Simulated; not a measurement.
We consider chalcopyrite CdSnP₂, described by PBE-D3(BJ) (PAW).

Numerical settings: plane-wave cutoff 520 eV, 8×8×8 k mesh, Fermi–Dirac smearing 0.01 eV, scalar-relativistic PAW data made under PBE.

Cell (relaxed at this level):

```cif
data_Cd2P4Sn2
_chemical_formula_sum 'Cd2 Sn2 P4'
_space_group_name_H-M_alt 'P 1'
_space_group_IT_number 1
_cell_length_a 7.13509
_cell_length_b 7.13509
_cell_length_c 7.13509
_cell_angle_alpha 131.105
_cell_angle_beta 131.105
_cell_angle_gamma 71.647
loop_
_space_group_symop_operation_xyz
  'x, y, z'
loop_
_atom_site_label
_atom_site_type_symbol
_atom_site_fract_x
_atom_site_fract_y
_atom_site_fract_z
_atom_site_occupancy
Cd1 Cd 0.00000 0.00000 0.00000 1
Cd2 Cd 0.75000 0.25000 0.50000 1
Sn1 Sn 0.50000 0.50000 0.00000 1
Sn2 Sn 0.25000 0.75000 0.50000 1
P1 P 0.87500 0.86992 0.49492 1
P2 P 0.13008 0.62500 0.00508 1
P3 P 0.37500 0.38008 0.50508 1
P4 P 0.61992 0.12500 0.99492 1
```

Question: Predict the bulk modulus, band gap and pressure derivative B′ of the bulk modulus.

Answer: 
* **bulk modulus**: 63.4 GPa
* **band gap**: 0.42 eV
* **pressure derivative B′ of the bulk modulus**: 4.7

Measured, for comparison: band gap 1.17 eV (temperature not stated, no zero-point or thermal correction, direct or pseudo-direct at Γ; as tabulated in Ghosh et al. (2024), arXiv:2401.16805).

Note: the relaxation could not lower the start's symmetry, so the cell can be a saddle point above a distorted one; the bulk modulus comes from volumes at which shape and atoms were relaxed.

Spin–orbit coupling is not included.

The computed numbers hold no vibrational or temperature effects.
